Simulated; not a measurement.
Rock-salt SrSe, treated with PBE0-D3(BJ) (plane waves, PAW).

Settings: plane-wave cutoff 460 eV, 8×8×8 k mesh, Fermi–Dirac smearing 0.01 eV, scalar-relativistic PAW data made under PBE.

Equation-of-state points:

```json
[
 {"V (Å³/atom)": "27.978", "E − E_lowest (meV/atom)": "12.69", "P (GPa)": "2.834"},
 {"V (Å³/atom)": "28.715", "E − E_lowest (meV/atom)": "3.15", "P (GPa)": "1.348"},
 {"V (Å³/atom)": "29.451", "E − E_lowest (meV/atom)": "0.00", "P (GPa)": "0.047"},
 {"V (Å³/atom)": "29.882", "E − E_lowest (meV/atom)": "0.80", "P (GPa)": "-0.638"},
 {"V (Å³/atom)": "30.923", "E − E_lowest (meV/atom)": "9.82", "P (GPa)": "-2.093"}
]
```

Q: What bulk modulus B0 and pressure derivative B′ does a third-order Birch–Murnaghan fit give?

A: V0 = 29.480 Å³/atom, B0 = 48.5 GPa, B′ = 4.3 (fit to the energies at full precision).

Measured, for comparison: equilibrium volume per atom 30.28 Å³/atom (room temperature, not corrected to a static lattice; as tabulated in Lucero et al. (2012), arXiv:1111.4515). Computed (rounded) less measured: equilibrium volume per atom -2.6 %.

Computed values are for the static lattice.

The program is a code for electronic structure.
